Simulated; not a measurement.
# BSiH3 (triplet): wB97M-V, B2PLYP over a scan of the distance B1–H4 along a hydrogen transfer, cc-pVDZ

Aim: run BSiH3 (triplet) with these functionals over a scan of the distance B1–H4 along a hydrogen transfer, and hold them against the top wave-function level at the same points.

Program: an electronic-structure code, Gaussian basis. Level of theory: cc-pVDZ, all electrons in the functionals, frozen cores in the correlation of double hybrids and RPA. These are calculated values, not measurements.

To be run: wB97M-V, B2PLYP, at 1.110 Å; 1.194 Å; 1.306 Å; 1.419 Å; 1.532 Å; 1.645 Å; 1.757 Å; 1.870 Å; 1.983 Å.

11 further runs of the same task are left out: 3 for a known fault of the program, 7 that didn't finish, 1 set aside as unsound or not needed.

## 1. What is computed

The geometry derives from fragments relaxed apart (PBE0/def2-TZVP) and kept rigid, so it is no stationary point. A hydrogen atom is moved between rigid fragments.

5 atoms, charge 0, spin multiplicity 3.

Atoms are counted from 1 here; the program's logs count them from 0.

Bond lengths: B1–H2 1.193 Å, B1–H3 1.193 Å, B1–H4 1.193 Å. Angles: H2–B1–H3 120.0°, H2–B1–H4 120.0°, H3–B1–H4 120.0°.

No dispersion term is added; wB97M-V holds VV10 nonlocal correlation.

The geometry shown and the zero of energy belong to the point 1.194 Å. The yardstick, UCCSDT(Q), and other wave-function levels (R restricted, U unrestricted, valence and pair active spaces) come from earlier runs.

## 2. wB97M-V, 1.110 Å

File in.yaml:

```yaml
crystal:
  periodic: [false, false, false]
  atoms:
    - {symbol: B, position_ang: [-2.291312, 0.000000, 0.000000]}
    - {symbol: H, position_ang: [-2.888045, 1.033571, 0.000000]}
    - {symbol: H, position_ang: [-2.888045, -1.033571, 0.000000]}
    - {symbol: H, position_ang: [-1.181312, 0.000000, 0.000000]}
    - {symbol: Si, position_ang: [1.131688, 0.000000, 0.000000]}
basis:
  gaussian: {orbitals: cc-pVDZ}
magnetization: {spin_polarized: true, initial_magnetization: 2}
hamiltonian: {xc: {name: wB97M-V}}
output: {orbitals: {seedname: orbitals}}
```

Command:

```sh
$ dft run in.yaml --threads 1 --pin off --events-out ev --progress --plain --max-ram 2393MiB
```

The program printed, cut to the lines that bear on the results:

```text
Functional definition: wB97M-V
  name "wB97M-V"
  cite "Mardirossian & Head-Gordon, J. Chem. Phys. 144, 214110 (2016) doi:10.1063/1.4952647"
  cite "Becke, J. Chem. Phys. 107, 8554 (1997) doi:10.1063/1.475007"
  cite "Vydrov & Van Voorhis, J. Chem. Phys. 133, 244103 (2010) doi:10.1063/1.3521275"
  # Of w^i u^j: cxij and so on, Table III.
[...]
  gx(w, u) = 1 - cx + cx01*u + cx10*w
  gss(w, u) = css00 + css04*u^4 + css10*w + css20*w^2 + css43*w^4*u^3
  gos(w, u) = cos00 + cos10*w + (cos20 + cos21*u)*w^2 + (cos60 + cos61*u)*w^6
[...]
      + integral(e_c_pw_mod_opposite_spin*gos(b97_w_opposite, b97_u_opposite)) + vv10(b, c)
444 factors; integrals over basis functions are off by at most 1.1e-3 eV
169 factors; integrals over basis functions are off by at most 1.5e-5 eV
[...]
mean field -8596.58263632 eV, -315.9185849119 hartree, gradient 1.5e-5 eV, S^2 2.001310; 2 other end points of the search recorded, 0 dependent functions left out
reference -8596.58267111 eV, -315.9185861905 hartree; 12, 10 occupied and 35, 37 virtual orbitals, 444 factors
Total energy: -8596.58267111 eV, -315.9185861905 hartree
```

Wall time 9 s (1 thread of Arm Neoverse V1, shared host).

From the report: ⟨S²⟩ of the determinant 2.001 (pure triplet: 2.00).

## 3. wB97M-V, 1.194 Å

File in.yaml:

```yaml
crystal:
  periodic: [false, false, false]
  atoms:
    - {symbol: B, position_ang: [-2.293319, 0.000000, 0.000000]}
    - {symbol: H, position_ang: [-2.890052, 1.033571, 0.000000]}
    - {symbol: H, position_ang: [-2.890052, -1.033571, 0.000000]}
    - {symbol: H, position_ang: [-1.099854, 0.000000, 0.000000]}
    - {symbol: Si, position_ang: [1.129681, 0.000000, 0.000000]}
basis:
  gaussian: {orbitals: cc-pVDZ}
magnetization: {spin_polarized: true, initial_magnetization: 2}
hamiltonian: {xc: {name: wB97M-V}}
output: {orbitals: {seedname: orbitals}}
```

Same command.

The program printed, cut to the lines that bear on the results:

```text
Functional definition: wB97M-V
  name "wB97M-V"
  cite "Mardirossian & Head-Gordon, J. Chem. Phys. 144, 214110 (2016) doi:10.1063/1.4952647"
  cite "Becke, J. Chem. Phys. 107, 8554 (1997) doi:10.1063/1.475007"
  cite "Vydrov & Van Voorhis, J. Chem. Phys. 133, 244103 (2010) doi:10.1063/1.3521275"
  # Of w^i u^j: cxij and so on, Table III.
[...]
  gx(w, u) = 1 - cx + cx01*u + cx10*w
  gss(w, u) = css00 + css04*u^4 + css10*w + css20*w^2 + css43*w^4*u^3
  gos(w, u) = cos00 + cos10*w + (cos20 + cos21*u)*w^2 + (cos60 + cos61*u)*w^6
[...]
      + integral(e_c_pw_mod_opposite_spin*gos(b97_w_opposite, b97_u_opposite)) + vv10(b, c)
444 factors; integrals over basis functions are off by at most 1.2e-3 eV
169 factors; integrals over basis functions are off by at most 1.4e-5 eV
[...]
mean field -8596.72071180 eV, -315.9236590921 hartree, gradient 1.3e-5 eV, S^2 2.001489; 2 other end points of the search recorded, 0 dependent functions left out
reference -8596.72074655 eV, -315.9236603690 hartree; 12, 10 occupied and 35, 37 virtual orbitals, 444 factors
Total energy: -8596.72074655 eV, -315.9236603690 hartree
```

Run time: 9 s. Hardware: 1 thread of Arm Neoverse V1, shared host.

From the report: ⟨S²⟩ of the determinant 2.001 (pure triplet: 2.00).

## 4. wB97M-V, 1.306 Å

File in.yaml:

```yaml
crystal:
  periodic: [false, false, false]
  atoms:
    - {symbol: B, position_ang: [-2.296025, 0.000000, 0.000000]}
    - {symbol: H, position_ang: [-2.892758, 1.033571, 0.000000]}
    - {symbol: H, position_ang: [-2.892758, -1.033571, 0.000000]}
    - {symbol: H, position_ang: [-0.990025, 0.000000, 0.000000]}
    - {symbol: Si, position_ang: [1.126975, 0.000000, 0.000000]}
basis:
  gaussian: {orbitals: cc-pVDZ}
magnetization: {spin_polarized: true, initial_magnetization: 2}
hamiltonian: {xc: {name: wB97M-V}}
output: {forces: true, orbitals: {seedname: orbitals}}
```

The command is unchanged.

The program printed, cut to the lines that bear on the results:

```text
Functional definition: wB97M-V
  name "wB97M-V"
  cite "Mardirossian & Head-Gordon, J. Chem. Phys. 144, 214110 (2016) doi:10.1063/1.4952647"
  cite "Becke, J. Chem. Phys. 107, 8554 (1997) doi:10.1063/1.475007"
  cite "Vydrov & Van Voorhis, J. Chem. Phys. 133, 244103 (2010) doi:10.1063/1.3521275"
  # Of w^i u^j: cxij and so on, Table III.
[...]
  gx(w, u) = 1 - cx + cx01*u + cx10*w
  gss(w, u) = css00 + css04*u^4 + css10*w + css20*w^2 + css43*w^4*u^3
  gos(w, u) = cos00 + cos10*w + (cos20 + cos21*u)*w^2 + (cos60 + cos61*u)*w^6
[...]
      + integral(e_c_pw_mod_opposite_spin*gos(b97_w_opposite, b97_u_opposite)) + vv10(b, c)
444 factors; integrals over basis functions are off by at most 1.4e-3 eV
169 factors; integrals over basis functions are off by at most 1.4e-5 eV
[...]
mean field -8596.64504464 eV, -315.9208783752 hartree, gradient 2.8e-6 eV, S^2 2.001884; 2 other end points of the search recorded, 0 dependent functions left out
[...]
reference -8596.64507931 eV, -315.9208796495 hartree; 12, 10 occupied and 35, 37 virtual orbitals, 444 factors
Total energy: -8596.64507931 eV, -315.9208796495 hartree
Atom 0 at    -2.296025     0.000000     0.000000 Å, force     1.408499    -0.000000    -0.000000 eV/Å
Atom 1 at    -2.892758     1.033571     0.000000 Å, force     0.160751     0.183878    -0.000000 eV/Å
Atom 2 at    -2.892758    -1.033571     0.000000 Å, force     0.160751    -0.183878     0.000000 eV/Å
Atom 3 at    -0.990025     0.000000     0.000000 Å, force    -1.618497     0.000000     0.000000 eV/Å
Atom 4 at     1.126975     0.000000     0.000000 Å, force    -0.111504     0.000000    -0.000000 eV/Å
Dipole moment:    -0.296045    -0.000000    -0.000000 e Å
```

It took 9 s on 1 thread of Arm Neoverse V1, shared host.

From the report: ⟨S²⟩ of the determinant 2.002 (pure triplet: 2.00).

From 1.194 Å: +0.076 eV.

## 5. wB97M-V, 1.419 Å

File in.yaml:

```yaml
crystal:
  periodic: [false, false, false]
  atoms:
    - {symbol: B, position_ang: [-2.298742, 0.000000, 0.000000]}
    - {symbol: H, position_ang: [-2.895475, 1.033571, 0.000000]}
    - {symbol: H, position_ang: [-2.895475, -1.033571, 0.000000]}
    - {symbol: H, position_ang: [-0.879742, 0.000000, 0.000000]}
    - {symbol: Si, position_ang: [1.124258, 0.000000, 0.000000]}
basis:
  gaussian: {orbitals: cc-pVDZ}
magnetization: {spin_polarized: true, initial_magnetization: 2}
hamiltonian: {xc: {name: wB97M-V}}
output: {forces: true, orbitals: {seedname: orbitals}}
```

Launched as before.

The program printed, cut to the lines that bear on the results:

```text
Functional definition: wB97M-V
  name "wB97M-V"
  cite "Mardirossian & Head-Gordon, J. Chem. Phys. 144, 214110 (2016) doi:10.1063/1.4952647"
  cite "Becke, J. Chem. Phys. 107, 8554 (1997) doi:10.1063/1.475007"
  cite "Vydrov & Van Voorhis, J. Chem. Phys. 133, 244103 (2010) doi:10.1063/1.3521275"
  # Of w^i u^j: cxij and so on, Table III.
[...]
  gx(w, u) = 1 - cx + cx01*u + cx10*w
  gss(w, u) = css00 + css04*u^4 + css10*w + css20*w^2 + css43*w^4*u^3
  gos(w, u) = cos00 + cos10*w + (cos20 + cos21*u)*w^2 + (cos60 + cos61*u)*w^6
[...]
      + integral(e_c_pw_mod_opposite_spin*gos(b97_w_opposite, b97_u_opposite)) + vv10(b, c)
445 factors; integrals over basis functions are off by at most 1.7e-3 eV
169 factors; integrals over basis functions are off by at most 1.5e-5 eV
[...]
mean field -8596.39024901 eV, -315.9115148086 hartree, gradient 3.1e-6 eV, S^2 2.002546; 2 other end points of the search recorded, 0 dependent functions left out
[...]
reference -8596.39028361 eV, -315.9115160801 hartree; 12, 10 occupied and 35, 37 virtual orbitals, 445 factors
Total energy: -8596.39028361 eV, -315.9115160801 hartree
Atom 0 at    -2.298742     0.000000     0.000000 Å, force     2.319095    -0.000000     0.000000 eV/Å
Atom 1 at    -2.895475     1.033571     0.000000 Å, force     0.265803     0.216337    -0.000000 eV/Å
Atom 2 at    -2.895475    -1.033571     0.000000 Å, force     0.265803    -0.216337    -0.000000 eV/Å
Atom 3 at    -0.879742     0.000000     0.000000 Å, force    -2.772511    -0.000000     0.000000 eV/Å
Atom 4 at     1.124258     0.000000     0.000000 Å, force    -0.078189    -0.000000    -0.000000 eV/Å
Dipole moment:    -0.401613     0.000000    -0.000000 e Å
```

It took 9 s on 1 thread of Arm Neoverse V1, shared host.

From the report: ⟨S²⟩ of the determinant 2.003 (pure triplet: 2.00).

From 1.194 Å: +0.330 eV.

## 6. wB97M-V, 1.532 Å

File in.yaml:

```yaml
crystal:
  periodic: [false, false, false]
  atoms:
    - {symbol: B, position_ang: [-2.301459, 0.000000, 0.000000]}
    - {symbol: H, position_ang: [-2.898192, 1.033571, 0.000000]}
    - {symbol: H, position_ang: [-2.898192, -1.033571, 0.000000]}
    - {symbol: H, position_ang: [-0.769459, 0.000000, 0.000000]}
    - {symbol: Si, position_ang: [1.121541, 0.000000, 0.000000]}
basis:
  gaussian: {orbitals: cc-pVDZ}
magnetization: {spin_polarized: true, initial_magnetization: 2}
hamiltonian: {xc: {name: wB97M-V}}
output: {orbitals: {seedname: orbitals}}
```

Launched as before.

The program printed, cut to the lines that bear on the results:

```text
Functional definition: wB97M-V
  name "wB97M-V"
  cite "Mardirossian & Head-Gordon, J. Chem. Phys. 144, 214110 (2016) doi:10.1063/1.4952647"
  cite "Becke, J. Chem. Phys. 107, 8554 (1997) doi:10.1063/1.475007"
  cite "Vydrov & Van Voorhis, J. Chem. Phys. 133, 244103 (2010) doi:10.1063/1.3521275"
  # Of w^i u^j: cxij and so on, Table III.
[...]
  gx(w, u) = 1 - cx + cx01*u + cx10*w
  gss(w, u) = css00 + css04*u^4 + css10*w + css20*w^2 + css43*w^4*u^3
  gos(w, u) = cos00 + cos10*w + (cos20 + cos21*u)*w^2 + (cos60 + cos61*u)*w^6
[...]
      + integral(e_c_pw_mod_opposite_spin*gos(b97_w_opposite, b97_u_opposite)) + vv10(b, c)
447 factors; integrals over basis functions are off by at most 1.8e-3 eV
169 factors; integrals over basis functions are off by at most 1.7e-5 eV
[...]
mean field -8596.03851746 eV, -315.8985889126 hartree, gradient 1.9e-5 eV, S^2 2.003684; 2 other end points of the search recorded, 0 dependent functions left out
reference -8596.03855198 eV, -315.8985901811 hartree; 12, 10 occupied and 35, 37 virtual orbitals, 447 factors
Total energy: -8596.03855198 eV, -315.8985901811 hartree
```

It took 8.5 s on 1 thread of Arm Neoverse V1, shared host.

From the report: ⟨S²⟩ of the determinant 2.004 (pure triplet: 2.00).

From 1.194 Å: +0.682 eV.

## 7. wB97M-V, 1.645 Å

File in.yaml:

```yaml
crystal:
  periodic: [false, false, false]
  atoms:
    - {symbol: B, position_ang: [-2.304176, 0.000000, 0.000000]}
    - {symbol: H, position_ang: [-2.900909, 1.033571, 0.000000]}
    - {symbol: H, position_ang: [-2.900909, -1.033571, 0.000000]}
    - {symbol: H, position_ang: [-0.659176, 0.000000, 0.000000]}
    - {symbol: Si, position_ang: [1.118824, 0.000000, 0.000000]}
basis:
  gaussian: {orbitals: cc-pVDZ}
magnetization: {spin_polarized: true, initial_magnetization: 2}
hamiltonian: {xc: {name: wB97M-V}}
output: {orbitals: {seedname: orbitals}}
```

Launched as before.

The program printed, cut to the lines that bear on the results:

```text
Functional definition: wB97M-V
  name "wB97M-V"
  cite "Mardirossian & Head-Gordon, J. Chem. Phys. 144, 214110 (2016) doi:10.1063/1.4952647"
  cite "Becke, J. Chem. Phys. 107, 8554 (1997) doi:10.1063/1.475007"
  cite "Vydrov & Van Voorhis, J. Chem. Phys. 133, 244103 (2010) doi:10.1063/1.3521275"
  # Of w^i u^j: cxij and so on, Table III.
[...]
  gx(w, u) = 1 - cx + cx01*u + cx10*w
  gss(w, u) = css00 + css04*u^4 + css10*w + css20*w^2 + css43*w^4*u^3
  gos(w, u) = cos00 + cos10*w + (cos20 + cos21*u)*w^2 + (cos60 + cos61*u)*w^6
[...]
      + integral(e_c_pw_mod_opposite_spin*gos(b97_w_opposite, b97_u_opposite)) + vv10(b, c)
447 factors; integrals over basis functions are off by at most 1.7e-3 eV
169 factors; integrals over basis functions are off by at most 1.6e-5 eV
[...]
mean field -8595.63349950 eV, -315.8837047770 hartree, gradient 1.0e-5 eV, S^2 2.005833; 2 other end points of the search recorded, 0 dependent functions left out
reference -8595.63353394 eV, -315.8837060428 hartree; 12, 10 occupied and 35, 37 virtual orbitals, 447 factors
Total energy: -8595.63353394 eV, -315.8837060428 hartree
```

It took 8 s on 1 thread of Arm Neoverse V1, shared host.

From the report: ⟨S²⟩ of the determinant 2.006 (pure triplet: 2.00).

From 1.194 Å: +1.087 eV.

## 8. wB97M-V, 1.757 Å

File in.yaml:

```yaml
crystal:
  periodic: [false, false, false]
  atoms:
    - {symbol: B, position_ang: [-2.306869, 0.000000, 0.000000]}
    - {symbol: H, position_ang: [-2.903602, 1.033571, 0.000000]}
    - {symbol: H, position_ang: [-2.903602, -1.033571, 0.000000]}
    - {symbol: H, position_ang: [-0.549869, 0.000000, 0.000000]}
    - {symbol: Si, position_ang: [1.116131, 0.000000, 0.000000]}
basis:
  gaussian: {orbitals: cc-pVDZ}
magnetization: {spin_polarized: true, initial_magnetization: 2}
hamiltonian: {xc: {name: wB97M-V}}
output: {forces: true, orbitals: {seedname: orbitals}}
```

Launched as before.

The program printed, cut to the lines that bear on the results:

```text
Functional definition: wB97M-V
  name "wB97M-V"
  cite "Mardirossian & Head-Gordon, J. Chem. Phys. 144, 214110 (2016) doi:10.1063/1.4952647"
  cite "Becke, J. Chem. Phys. 107, 8554 (1997) doi:10.1063/1.475007"
  cite "Vydrov & Van Voorhis, J. Chem. Phys. 133, 244103 (2010) doi:10.1063/1.3521275"
  # Of w^i u^j: cxij and so on, Table III.
[...]
  gx(w, u) = 1 - cx + cx01*u + cx10*w
  gss(w, u) = css00 + css04*u^4 + css10*w + css20*w^2 + css43*w^4*u^3
  gos(w, u) = cos00 + cos10*w + (cos20 + cos21*u)*w^2 + (cos60 + cos61*u)*w^6
[...]
      + integral(e_c_pw_mod_opposite_spin*gos(b97_w_opposite, b97_u_opposite)) + vv10(b, c)
448 factors; integrals over basis functions are off by at most 1.9e-3 eV
169 factors; integrals over basis functions are off by at most 1.5e-5 eV
[...]
mean field -8595.19363185 eV, -315.8675399390 hartree, gradient 6.7e-6 eV, S^2 2.010311; 5 other end points of the search recorded, 0 dependent functions left out
[...]
reference -8595.19366624 eV, -315.8675412030 hartree; 12, 10 occupied and 35, 37 virtual orbitals, 448 factors
Total energy: -8595.19366624 eV, -315.8675412030 hartree
Atom 0 at    -2.306869     0.000000     0.000000 Å, force     2.303294    -0.000000     0.000000 eV/Å
Atom 1 at    -2.903602     1.033571     0.000000 Å, force     0.580307     0.341834     0.000000 eV/Å
Atom 2 at    -2.903602    -1.033571     0.000000 Å, force     0.580307    -0.341834    -0.000000 eV/Å
Atom 3 at    -0.549869     0.000000     0.000000 Å, force    -4.116066     0.000000    -0.000000 eV/Å
Atom 4 at     1.116131     0.000000     0.000000 Å, force     0.652157     0.000000    -0.000000 eV/Å
Dipole moment:    -0.727878     0.000000    -0.000000 e Å
```

It took 19 s on 1 thread of Arm Neoverse V1, shared host.

From the report: ⟨S²⟩ of the determinant 2.010 (pure triplet: 2.00).

From 1.194 Å: +1.527 eV.

## 9. wB97M-V, 1.870 Å

File in.yaml:

```yaml
crystal:
  periodic: [false, false, false]
  atoms:
    - {symbol: B, position_ang: [-2.309586, 0.000000, 0.000000]}
    - {symbol: H, position_ang: [-2.906319, 1.033571, 0.000000]}
    - {symbol: H, position_ang: [-2.906319, -1.033571, 0.000000]}
    - {symbol: H, position_ang: [-0.439586, 0.000000, 0.000000]}
    - {symbol: Si, position_ang: [1.113414, 0.000000, 0.000000]}
basis:
  gaussian: {orbitals: cc-pVDZ}
magnetization: {spin_polarized: true, initial_magnetization: 2}
hamiltonian: {xc: {name: wB97M-V}}
output: {forces: true, orbitals: {seedname: orbitals}}
```

The command is unchanged.

The program printed, cut to the lines that bear on the results:

```text
Functional definition: wB97M-V
  name "wB97M-V"
  cite "Mardirossian & Head-Gordon, J. Chem. Phys. 144, 214110 (2016) doi:10.1063/1.4952647"
  cite "Becke, J. Chem. Phys. 107, 8554 (1997) doi:10.1063/1.475007"
  cite "Vydrov & Van Voorhis, J. Chem. Phys. 133, 244103 (2010) doi:10.1063/1.3521275"
  # Of w^i u^j: cxij and so on, Table III.
[...]
  gx(w, u) = 1 - cx + cx01*u + cx10*w
  gss(w, u) = css00 + css04*u^4 + css10*w + css20*w^2 + css43*w^4*u^3
  gos(w, u) = cos00 + cos10*w + (cos20 + cos21*u)*w^2 + (cos60 + cos61*u)*w^6
[...]
      + integral(e_c_pw_mod_opposite_spin*gos(b97_w_opposite, b97_u_opposite)) + vv10(b, c)
448 factors; integrals over basis functions are off by at most 1.4e-3 eV
169 factors; integrals over basis functions are off by at most 1.4e-5 eV
[...]
mean field -8594.83573095 eV, -315.8543873235 hartree, gradient 3.1e-6 eV, S^2 2.005674; 3 other end points of the search recorded, 0 dependent functions left out
[...]
reference -8594.83576710 eV, -315.8543886521 hartree; 12, 10 occupied and 35, 37 virtual orbitals, 448 factors
Total energy: -8594.83576710 eV, -315.8543886521 hartree
Atom 0 at    -2.309586     0.000000     0.000000 Å, force     0.011808    -0.000000     0.000000 eV/Å
Atom 1 at    -2.906319     1.033571     0.000000 Å, force     0.005291     0.373697    -0.000000 eV/Å
Atom 2 at    -2.906319    -1.033571     0.000000 Å, force     0.005291    -0.373697     0.000000 eV/Å
Atom 3 at    -0.439586     0.000000     0.000000 Å, force    -1.100689    -0.000000    -0.000000 eV/Å
Atom 4 at     1.113414     0.000000     0.000000 Å, force     1.078299    -0.000000     0.000000 eV/Å
Dipole moment:    -0.029120    -0.000000     0.000000 e Å
```

Wall time 14 s (1 thread of Arm Neoverse V1, shared host).

From the report: ⟨S²⟩ of the determinant 2.006 (pure triplet: 2.00).

From 1.194 Å: +1.885 eV.

## 10. wB97M-V, 1.983 Å

File in.yaml:

```yaml
crystal:
  periodic: [false, false, false]
  atoms:
    - {symbol: B, position_ang: [-2.312303, 0.000000, 0.000000]}
    - {symbol: H, position_ang: [-2.909036, 1.033571, 0.000000]}
    - {symbol: H, position_ang: [-2.909036, -1.033571, 0.000000]}
    - {symbol: H, position_ang: [-0.329303, 0.000000, 0.000000]}
    - {symbol: Si, position_ang: [1.110697, 0.000000, 0.000000]}
basis:
  gaussian: {orbitals: cc-pVDZ}
magnetization: {spin_polarized: true, initial_magnetization: 2}
hamiltonian: {xc: {name: wB97M-V}}
output: {orbitals: {seedname: orbitals}}
```

The command is unchanged.

The program printed, cut to the lines that bear on the results:

```text
Functional definition: wB97M-V
  name "wB97M-V"
  cite "Mardirossian & Head-Gordon, J. Chem. Phys. 144, 214110 (2016) doi:10.1063/1.4952647"
  cite "Becke, J. Chem. Phys. 107, 8554 (1997) doi:10.1063/1.475007"
  cite "Vydrov & Van Voorhis, J. Chem. Phys. 133, 244103 (2010) doi:10.1063/1.3521275"
  # Of w^i u^j: cxij and so on, Table III.
[...]
  gx(w, u) = 1 - cx + cx01*u + cx10*w
  gss(w, u) = css00 + css04*u^4 + css10*w + css20*w^2 + css43*w^4*u^3
  gos(w, u) = cos00 + cos10*w + (cos20 + cos21*u)*w^2 + (cos60 + cos61*u)*w^6
[...]
      + integral(e_c_pw_mod_opposite_spin*gos(b97_w_opposite, b97_u_opposite)) + vv10(b, c)
448 factors; integrals over basis functions are off by at most 1.9e-3 eV
169 factors; integrals over basis functions are off by at most 1.8e-5 eV
[...]
mean field -8594.65919894 eV, -315.8478998918 hartree, gradient 7.5e-7 eV, S^2 2.003607; 3 other end points of the search recorded, 0 dependent functions left out
reference -8594.65923512 eV, -315.8479012215 hartree; 12, 10 occupied and 35, 37 virtual orbitals, 448 factors
Total energy: -8594.65923512 eV, -315.8479012215 hartree
```

Run time: 13 s. Hardware: 1 thread of Arm Neoverse V1, shared host.

From the report: ⟨S²⟩ of the determinant 2.004 (pure triplet: 2.00).

From 1.194 Å: +2.062 eV.

(Continued in part 2 of 2.)
